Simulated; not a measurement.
We consider rock-salt ScN, described by PBE0-D3(BJ) (PAW).

Run with plane-wave cutoff 460 eV, 10×10×10 k mesh, Fermi–Dirac smearing 0.01 eV, scalar-relativistic PAW data made under PBE.

The cell is scaled about its equilibrium volume:

```
V (Å³/atom)  P (GPa)  direct gap at Γ (eV)  smallest gap on the k mesh (eV)
-----------  -------  --------------------  -------------------------------
10.434         13.47                 4.573                            1.363
10.708          6.48                 4.538                            1.429
10.983          0.32                 4.501                            1.489
11.188         -3.79                 4.472                            1.529
11.532         -9.88                 4.422                            1.590
```

The fundamental gap (1.49 eV at the equilibrium volume, on the SCF mesh) lies elsewhere than Γ–Γ.

Measured, for comparison: band gap 0.9 ± 0.1 eV (temperature not stated, no zero-point or thermal correction, indirect Γ-X, our sources range from 0.90 to 1.30; as tabulated in Qteish et al. (2006), arXiv:cond-mat/0611435).
